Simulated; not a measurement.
We consider zinc-blende HgSe, described by r²SCAN (plane waves, PAW).

Numerical settings: plane-wave cutoff 560 eV, 10×10×10 k mesh, Fermi–Dirac smearing 0.01 eV, scalar-relativistic PAW data made under PBE.

Cell (relaxed at this level):

Space group F-43m (No. 216); a = 6.183 Å, b = 6.183 Å, c = 6.183 Å, α = 90.00°, β = 90.00°, γ = 90.00°

```csv
atom,site,symmetry,x,y,z
Hg,4a,-43m,0.0000,0.0000,0.0000
Se,4d,-43m,0.7500,0.7500,0.7500
```
(The calculation used a cell of 2 atoms; values per cell refer to that cell.)

Problem. What does this level give for the bulk modulus B0 and pressure derivative B′ of the bulk modulus?

Solution. 
- bulk modulus B0: 50.1 GPa
- pressure derivative B′ of the bulk modulus: 5.0

The run finds no gap.

Measured, for comparison: bulk modulus 50 GPa (temperature not stated, not corrected to a static lattice, our sources range from 48.5 to 51.6; as tabulated in Toher et al. (2017), arXiv:1611.05714). Computed (rounded) less measured: bulk modulus +0.2 % (inside the range of the sources held).

Spin–orbit coupling is not included; it can open a gap where bands touch, and shift volumes and moduli.

The result took very roughly 110 core-seconds.
